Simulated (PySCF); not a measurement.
# C2H3Cl: NMR shifts, electronic excitations and K edges in gas and solvents, part 2 of 2

PySCF 2.14.0. Atoms count from 0. The steps go on from the part before.

## Step 10: Excited states and response: CAM-B3LYP/def2-SVPD in chloroform

The job: settings as JSON, then the geometry in Å.

```
{"job": {"kind": "uv", "xc": "CAM-B3LYP", "basis": "def2-SVPD", "solvent": "chloroform", "nstates": 6, "ntriplets": 0}, "charge": 0, "multiplicity": 1}
C     -0.524204    -0.055836    -0.412856
C      0.579674     0.040884     0.320790
Cl     1.530428    -1.317725     0.799499
H     -1.074340     0.849806    -0.678396
H     -0.903071    -1.018596    -0.762728
H      0.979143     0.991800     0.682757
```

Method: TDDFT CAM-B3LYP/def2-SVPD, vertical, IEF-PCM chloroform (non-equilibrium linear response), core orbitals frozen in the response.

Standard output:

```text
coarse grid: 5656 points
cycle   1  E = -537.8809393394  dE =  2.260e-01  |g| = 2.488e-01  |ddm| = 3.117e+00
cycle   2  E = -537.8831920880  dE = -2.253e-03  |g| = 2.613e-01  |ddm| = 6.521e-01
cycle   3  E = -537.8990502739  dE = -1.586e-02  |g| = 3.142e-02  |ddm| = 3.594e-01
cycle   4  E = -537.8993338492  dE = -2.836e-04  |g| = 1.065e-02  |ddm| = 5.517e-02
cycle   5  E = -537.8993662021  dE = -3.235e-05  |g| = 2.062e-03  |ddm| = 2.788e-02
cycle   6  E = -537.8993675864  dE = -1.384e-06  |g| = 7.730e-04  |ddm| = 4.860e-03
final grid: 50280 points
cycle   7  E = -537.9627806577  dE = -9.336e-06  |g| = 1.737e-03  |ddm| = 2.932e-02
cycle   8  E = -537.9627807918  dE = -1.341e-07  |g| = 1.631e-03  |ddm| = 4.977e-03
cycle   9  E = -537.9627814712  dE = -6.795e-07  |g| = 1.260e-04  |ddm| = 2.295e-03
cycle  10  E = -537.9627814739  dE = -2.644e-09  |g| = 9.679e-05  |ddm| = 2.877e-04
cycle  11  E = -537.9627814762  dE = -2.349e-09  |g| = 9.423e-06  |ddm| = 1.348e-04
cycle  12  E = -537.9627814763  dE = -3.035e-11  |g| = 2.030e-06  |ddm| = 2.098e-05
converged SCF energy = -537.9627814763

Static polarisability (au): isotropic 49.356, principal 35.585 44.520 67.963

Singlet excitations
state   eV       nm        f      main configurations
  1   6.7512    183.6   0.38140   H->L 0.97
  2   6.9323    178.9   0.00201   H->L+2 0.54, H->L+1 0.30
  3   7.3735    168.1   0.00460   H->L+1 0.58, H->L+2 0.35
  4   7.4614    166.2   0.00119   H-1->L 0.95
  5   8.0833    153.4   0.00265   H->L+3 0.93
  6   8.1947    151.3   0.00742   H-1->L+2 0.47, H-1->L+1 0.43
```

It took 4.1 s on 1 thread, shared host.

This run: HOMO -8.91 eV, LUMO 0.88 eV; lowest singlet 6.75 eV.

## Step 11: K-edge absorption: BHandHLYP/def2-SVPD+aug-pcX-1+pcseg-1

The job: settings as JSON, then the geometry in Å.

```
{"job": {"kind": "xas", "xc": "BHandHLYP", "basis": {"default": "aug-pcX-1", "H": "pcseg-1", "Cl": "def2-SVPD"}}, "charge": 0, "multiplicity": 1}
C     -0.524204    -0.055836    -0.412856
C      0.579674     0.040884     0.320790
Cl     1.530428    -1.317725     0.799499
H     -1.074340     0.849806    -0.678396
H     -0.903071    -1.018596    -0.762728
H      0.979143     0.991800     0.682757
```

With the program's defaults for keys left out, this is: core-valence-separated TDA BHandHLYP/aug-pcX-1 H:pcseg-1 Cl:def2-SVPD, K edges, non-relativistic, gas phase.

Standard output:

```text
coarse grid: 5656 points
cycle   1  E = -537.9208875820  dE =  2.531e-01  |g| = 2.589e-01  |ddm| = 2.695e+00
cycle   2  E = -537.9258351300  dE = -4.948e-03  |g| = 2.506e-01  |ddm| = 5.100e-01
cycle   3  E = -537.9400647659  dE = -1.423e-02  |g| = 4.192e-02  |ddm| = 2.370e-01
cycle   4  E = -537.9405392951  dE = -4.745e-04  |g| = 1.323e-02  |ddm| = 5.572e-02
cycle   5  E = -537.9405865466  dE = -4.725e-05  |g| = 2.581e-03  |ddm| = 2.001e-02
cycle   6  E = -537.9405884019  dE = -1.855e-06  |g| = 1.058e-03  |ddm| = 4.069e-03
final grid: 50280 points
cycle   7  E = -537.9848546730  dE = -2.417e-05  |g| = 1.617e-03  |ddm| = 1.574e-02
cycle   8  E = -537.9848547112  dE = -3.827e-08  |g| = 1.359e-03  |ddm| = 2.767e-03
cycle   9  E = -537.9848551475  dE = -4.362e-07  |g| = 2.476e-04  |ddm| = 1.449e-03
cycle  10  E = -537.9848551612  dE = -1.370e-08  |g| = 1.070e-04  |ddm| = 3.038e-04
cycle  11  E = -537.9848551640  dE = -2.785e-09  |g| = 1.312e-05  |ddm| = 1.010e-04
cycle  12  E = -537.9848551640  dE = -7.185e-11  |g| = 4.459e-06  |ddm| = 2.594e-05
converged SCF energy = -537.9848551640

C K edge
   eV          f      from atoms
  282.575   0.05901   C0
  283.835   0.06450   C1
  285.765   0.05740   C1
  286.142   0.01272   C0
  286.317   0.02470   C0
  287.045   0.00106   C0
  287.447   0.01910   C1
  287.664   0.00246   C0
  287.666   0.00808   C0
  288.684   0.00091   C0
  288.787   0.00450   C0
  288.841   0.00034   C1
```

Run time: 2.3 s. Hardware: 1 thread, shared host.

## Step 12: Side by side: NMR shifts

Shifts (ppm), with basis size and wall time:

```tsv
run	C1	C0	H5	H4	H3	functions	time
PBE0/pcSseg-1 in benzene	140.8	126.8	6.34	5.82	5.78	73	3.4 s
PBE0/pcSseg-1 in chloroform	140.7	127.8	6.39	5.87	5.88	73	2.3 s
PBE0/pcSseg-1 in dichloromethane	140.6	128.3	6.41	5.90	5.93	73	2.3 s
WP04/pcSseg-1 in chloroform	141.8	126.6	6.17	5.60	5.64	73	2.5 s
wB97X-D/pcSseg-1 in chloroform	140.6	129.4	6.35	5.91	5.88	73	2.9 s
measured	–	–	6.26	5.48	5.39	–	–
```

Measured: solution, not stated per compound (mostly CDCl3 or CCl4); Pretsch, Buehlmann, Badertscher, Structure Determination of Organic Compounds, 4th ed. (2009).

## Step 13: Run by run: electronic excitations

Excitations and ground-state properties, with basis size and wall time:

```tsv
run	lowest singlet (eV)	brightest (eV)	f	gap (eV)	α (Å³)	μ (D)	functions	time
CAM-B3LYP/def2-SVPD	6.85	6.85	0.294	9.72	5.97	1.50	91	4.5 s
CAM-B3LYP/def2-SVPD in benzene	6.71	6.71	0.387	9.76	6.78	1.72	91	4 s
CAM-B3LYP/def2-SVPD in chloroform	6.75	6.75	0.381	9.79	7.31	1.85	91	4.1 s
```

The continuum's effect on the ground state:

```tsv
solvent	ε	polarisation energy (Eh)	μ (D)
benzene	2.27	-0.0017	1.72
chloroform	4.71	-0.0028	1.85
```

## Step 14: What came out

The summary covers parts 1 to 2.

| quantity | value |
| --- | --- |
| point group | Cs |
| rotational constants (main isotopes) | 57.61, 6.00, 5.43 GHz |
| 13C shifts against TMS (PBE0/pcSseg-1, benzene) | 140.8, 126.8 ppm |
| 1H shifts against TMS (PBE0/pcSseg-1, benzene) | 6.34, 5.82, 5.78 ppm |
| shieldings of Cl (PBE0/pcSseg-1, benzene) | Cl2 728.5 ppm |
| measured, and computed on the same scale | H5 δ 6.26, 6.34; H3 δ 5.39, 5.78; H4 δ 5.48, 5.82 ppm |
| lowest singlet (CAM-B3LYP/def2-SVPD) | 6.85 eV (181 nm), f = 0.294 |
| C K edge | first line 282.57 eV, strongest 283.83 eV (f = 0.065) |
| range of the shift of C0 (PBE0/pcSseg-1 runs) | 126.8 to 128.3 ppm |
| range of the lowest singlet | 6.71 to 6.85 eV |

In words: At PBE0/pcSseg-1: The widest tensor belongs to Cl2: span 472 ppm, with a paramagnetic part of -418 ppm. Against the measured 1H shifts the unscaled results are off by 0.27 ppm on average (signed mean +0.27, 3 signals). Vibration and temperature are missing from the calculation, so part of the miss against the measured shifts is not the functional's. The dipole moment, 1.50 D, compares with 1.45 D measured. The polarisability is 7 % below the measured 6.41 Å³. At the C edge the strongest single line lifts a 1s electron of C1 into LUMO (weight 0.86), 1.3 eV above the first line. Absolute edge energies from this method are off by several eV; spacings are better. The continuum holds electrostatics alone: no hydrogen bonds to the solvent, and the gas-phase geometry is kept.
